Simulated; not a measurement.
**BO (sextet): correlated methods under varied settings**

What do other methods and options give for BO (sextet) at this geometry, and how long do they take?

Method: the settings change from run to run; program: unnamed code, Gaussian basis.

21 further runs of the same task are left out: 2 for a known fault of the program, 8 that didn't finish, 11 set aside as unsound or not needed. Runs told in other sessions of the task aren't counted.

**1. The geometry**

The geometry is a PBE0/def2-TZVP stationary point (not a proven minimum) of the parent state, kept for this charge and spin.

2 atoms, charge 0, spin multiplicity 6.

Atoms are counted from 1 here; the program's logs count them from 0.

Bond lengths: B1–O2 1.403 Å.

**2. NEVPT2(5,7)/cc-pVDZ**

The input, in.yaml:

```yaml
crystal:
  periodic: [false, false, false]
  atoms:
    - {symbol: B, position_ang: [0.000000, 0.000000, 0.000000]}
    - {symbol: O, position_ang: [0.000000, 0.000000, 1.403204]}
basis:
  gaussian: {orbitals: cc-pVDZ}
magnetization: {spin_polarized: false, initial_magnetization: 5}
correlation: {method: sc_nevpt2, electrons: outside_noble_gas, active_space: {window: {electrons: 5, orbitals: 7}}}
accuracy: high
```

Started as:

```sh
dft run in.yaml --threads 1 --pin off --events-out ev --progress --plain --max-ram 2393MiB
```

Standard output:

```text
Functional definition: HF
  name "HF"
  cite "Fock, Z. Phys. 61, 126 (1930) doi:10.1007/BF01340294"
  parent pbe
  exchange = exact_x
  correlation = 0
515 factors; integrals over basis functions are off by at most 3.1e-9 eV
mean field evaluation 1: about -2694.7504 eV, gradient 2.8e1 eV
mean field evaluation 2: about -2694.7535 eV, gradient 2.8e1 eV
mean field evaluation 4: about -2699.1217 eV, gradient 2.5e0 eV
mean field evaluation 8: about -2699.1619 eV, gradient 1.1e-1 eV
mean field evaluation 16: about -2696.7405 eV, gradient 7.3e-2 eV
mean field -2699.16194710 eV, -99.1923719984 hartree, gradient 1.7e-8 eV, S^2 8.750000; 3 other end points of the search recorded, 0 dependent functions left out
reference -2699.16194710 eV, -99.1923719984 hartree; 9, 4 occupied and 19, 24 virtual orbitals, 515 factors
state -2699.26205152 eV, -99.1960507680 hartree
state -2699.26205152 eV, -99.1960507680 hartree; corrected -2702.70330136 eV, -99.3225143668 hartree
Total energy: -2702.70330136 eV, -99.3225143668 hartree
```

It took 1.1 s on 1 thread of Arm Neoverse V2, shared host.

From the report: 9 determinants; active occupations 1.00, 1.00, 1.00, 1.00, 1.00, 0.00, 0.00.

**3. CASSCF(5,7)/cc-pVDZ**

The input, in.yaml:

```yaml
crystal:
  periodic: [false, false, false]
  atoms:
    - {symbol: B, position_ang: [0.000000, 0.000000, 0.000000]}
    - {symbol: O, position_ang: [0.000000, 0.000000, 1.403204]}
basis:
  gaussian: {orbitals: cc-pVDZ, fitting: {mean_field: def2-universal-jkfit}}
magnetization: {spin_polarized: false, initial_magnetization: 5}
correlation: {active_space: {window: {electrons: 5, orbitals: 7}, states: [{multiplicity: 6, weights: [1, 0.5, 0.5]}]}}
```

Launched as before.

Standard output:

```text
Functional definition: HF
  name "HF"
  cite "Fock, Z. Phys. 61, 126 (1930) doi:10.1007/BF01340294"
  parent pbe
  exchange = exact_x
  correlation = 0
152 factors; integrals over basis functions are off by at most 9.1e-2 eV
mean field evaluation 1: about -2694.7512 eV, gradient 2.8e1 eV
mean field evaluation 2: about -2698.5122 eV, gradient 1.5e1 eV
mean field evaluation 4: about -2699.1599 eV, gradient 3.9e-1 eV
mean field evaluation 8: about -2696.6735 eV, gradient 2.5e0 eV
mean field evaluation 16: about -2696.6734 eV, gradient 2.5e0 eV
mean field -2699.16065057 eV, -99.1923243515 hartree, gradient 1.1e-6 eV, S^2 8.750000; 3 other end points of the search recorded, 0 dependent functions left out
reference -2699.16065057 eV, -99.1923243515 hartree; 9, 4 occupied and 19, 24 virtual orbitals, 152 factors
state -2699.13220510 eV, -99.1912790001 hartree
state -2693.89379868 eV, -98.9987711148 hartree
state -2693.87575795 eV, -98.9981081300 hartree
Total energy: -2696.50849171 eV, -99.0948593112 hartree
```

It took 0.3 s on 1 thread of Arm Neoverse V2, shared host.

From the report: 21 determinants; active occupations (of the averaged states) 1.00, 1.00, 1.00, 0.75, 0.75, 0.50, 0.00.

**4. CCSDT on UHF/cc-pVDZ**

The input, in.yaml:

```yaml
crystal:
  periodic: [false, false, false]
  atoms:
    - {symbol: B, position_ang: [0.000000, 0.000000, 0.000000]}
    - {symbol: O, position_ang: [0.000000, 0.000000, 1.403204]}
basis:
  gaussian: {orbitals: cc-pVDZ}
magnetization: {spin_polarized: true, initial_magnetization: 5}
correlation: {method: ccsdt, electrons: all, diis_vectors: 2}
```

Same command.

Standard output, shortened:

```text
Functional definition: HF
  name "HF"
  cite "Fock, Z. Phys. 61, 126 (1930) doi:10.1007/BF01340294"
  parent pbe
[...]
464 factors; integrals over basis functions are off by at most 1.7e-7 eV
[...]
mean field -2699.33619903 eV, -99.1987756386 hartree, gradient 2.0e-6 eV, S^2 8.756989; 3 other end points of the search recorded, 0 dependent functions left out
determinant -2699.33619903 eV, -99.1987756386 hartree, with singles and doubles -2703.36141537 eV, -99.3466996106 hartree
determinant -2696.89729845 eV, -99.1091476954 hartree, with singles and doubles -2700.87108811 eV, -99.2551817720 hartree
reference -2699.33619903 eV, -99.1987756386 hartree; 9, 4 occupied and 19, 24 virtual orbitals, 464 factors
second order -3.42333732 eV of doubles, -0.00000000 eV of singles
cycle   1  -3.86870934 eV  change   -4.5e-1 eV  update   4.2e-2
[...]
cycle  22  -4.08684003 eV  change   -6.6e-7 eV  update   9.6e-7
Total energy: -2703.42303906 eV, -99.3489642394 hartree
```

Run time: 3.7 s. Hardware: 1 thread of Arm Neoverse V2, shared host.

From the report: ⟨S²⟩ of the determinant 8.757 (pure sextet: 8.75); correlation -4.0868 eV; T1 0.007; largest double amplitude 0.06.

**5. CCSDT(Q)/B on UHF/6-31G***

The input, in.yaml:

```yaml
crystal:
  periodic: [false, false, false]
  atoms:
    - {symbol: B, position_ang: [0.000000, 0.000000, 0.000000]}
    - {symbol: O, position_ang: [0.000000, 0.000000, 1.403204]}
basis:
  gaussian: {orbitals: "6-31G*"}
magnetization: {spin_polarized: true, initial_magnetization: 5}
correlation: {method: ccsdt_q_b, electrons: outside_noble_gas}
accuracy: high
scf: {lower_state_search: off}
output: {forces: true}
```

Launched as before.

Standard output, shortened:

```text
Functional definition: HF
  name "HF"
  cite "Fock, Z. Phys. 61, 126 (1930) doi:10.1007/BF01340294"
  parent pbe
[...]
512 factors; integrals over basis functions are off by at most 3.5e-9 eV
[...]
mean field -2699.07706945 eV, -99.1892528022 hartree, gradient 2.3e-8 eV, S^2 8.757036; 0 other end points of the search recorded, 0 dependent functions left out
2 core orbitals not correlated: weight in the atoms' cores, before any rotation towards them, 1.000 or more for the frozen orbitals, at most 0.000 for the correlated occupied ones
reference -2699.07706945 eV, -99.1892528022 hartree; 7, 2 occupied and 21, 26 virtual orbitals, 512 factors
second order -3.14589258 eV of doubles, -0.00000000 eV of singles
cycle   1  -3.57450013 eV  change   -4.3e-1 eV  update   4.1e-2
[...]
cycle  23  -3.79275027 eV  change   3.3e-10 eV  update  6.0e-10
perturbative correction -0.00115575 eV, -0.0000424729 hartree
[...]
Total energy: -2702.87097547 eV, -99.3286762768 hartree
Atom 0 at     0.000000     0.000000     0.000000 Å, force    -0.000000    -0.000000    -9.250328 eV/Å
Atom 1 at     0.000000     0.000000     1.403204 Å, force     0.000000     0.000000     9.250328 eV/Å
Dipole moment:    -0.000000    -0.000000     0.672246 e Å
Checks for a lower state left out: starts, cluster_reference, orbital_swaps, neighbouring_geometries, increment
```

It took 37 s on 1 thread of Arm Neoverse V2, shared host; peak memory 0.65 GiB.

From the report: ⟨S²⟩ of the determinant 8.757 (pure sextet: 8.75); correlation -3.7939 eV; T1 0.008; largest double amplitude 0.05.

**6. CCSDT on ROHF/cc-pVDZ**

The input, in.yaml:

```yaml
crystal:
  periodic: [false, false, false]
  atoms:
    - {symbol: B, position_ang: [0.000000, 0.000000, 0.000000]}
    - {symbol: O, position_ang: [0.000000, 0.000000, 1.403204]}
basis:
  gaussian: {orbitals: cc-pVDZ}
magnetization: {spin_polarized: false, initial_magnetization: 5}
correlation: {method: ccsdt, electrons: all}
accuracy: high
output: {forces: true}
```

Launched as before.

Standard output, shortened:

```text
Functional definition: HF
  name "HF"
  cite "Fock, Z. Phys. 61, 126 (1930) doi:10.1007/BF01340294"
  parent pbe
[...]
515 factors; integrals over basis functions are off by at most 3.1e-9 eV
[...]
mean field -2699.16194710 eV, -99.1923719984 hartree, gradient 1.7e-8 eV, S^2 8.750000; 3 other end points of the search recorded, 0 dependent functions left out
[...]
determinant -2699.16194710 eV, -99.1923719984 hartree, with singles and doubles -2703.35992851 eV, -99.3466449694 hartree
determinant -2696.74017380 eV, -99.1033734709 hartree, with singles and doubles -2700.86929465 eV, -99.2551158635 hartree
reference -2699.16194710 eV, -99.1923719984 hartree; 9, 4 occupied and 19, 24 virtual orbitals, 515 factors
second order -3.47915348 eV of doubles, -0.12491135 eV of singles
cycle   1  -4.05312357 eV  change   -4.5e-1 eV  update   4.1e-2
[...]
cycle  23  -4.26107411 eV  change    1.0e-9 eV  update   1.4e-9
[...]
Total energy: -2703.42302122 eV, -99.3489635838 hartree
Atom 0 at     0.000000     0.000000     0.000000 Å, force    -0.000000    -0.000000    -9.457495 eV/Å
Atom 1 at     0.000000     0.000000     1.403204 Å, force     0.000000     0.000000     9.457495 eV/Å
Dipole moment:    -0.000000    -0.000000     0.690546 e Å
```

Wall time 42 s (1 thread of Arm Neoverse V2, shared host); peak memory 0.6 GiB.

From the report: correlation -4.2611 eV; T1 0.011; largest double amplitude 0.06.

**7. All runs side by side**

Where basis and cores are those of an earlier UCCSDT(Q)/cc-pVDZ run (-2703.3438 eV), and the records show the same count of frozen orbitals and kind of state, the miss against it is given; a blank cell means that this couldn't be shown.

| level | correlated | functions | energy (eV) | from UCCSDT(Q) (meV) | time |
| --- | --- | --- | --- | --- | --- |
| NEVPT2(5,7)/cc-pVDZ | outside noble gas | 28 | -2702.7033 | 640.5 | 1.1 s |
| CASSCF(5,7)/cc-pVDZ (mean of several states) |  | 28 | -2696.5085 |  | 0.3 s |
| CCSDT on UHF/cc-pVDZ | all | 28 | -2703.4230 |  | 3.7 s |
| CCSDT(Q)/B on UHF/6-31G* | outside noble gas | 30 | -2702.8710 |  | 37 s |
| CCSDT on ROHF/cc-pVDZ | all | 28 | -2703.4230 |  | 42 s |

**8. Outcome**

| quantity | value |
| --- | --- |
| runs | 5 |
| quickest | CASSCF(5,7)/cc-pVDZ (mean of several states), 0.3 s |
| slowest | CCSDT on ROHF/cc-pVDZ, 42 s |

What this shows: Total energies in different bases, with other cores or another treatment of relativity can't be set against each other. CCSDT on ROHF/cc-pVDZ took 138 times as long as CASSCF(5,7)/cc-pVDZ (mean of several states); the jobs differ in more than the method.
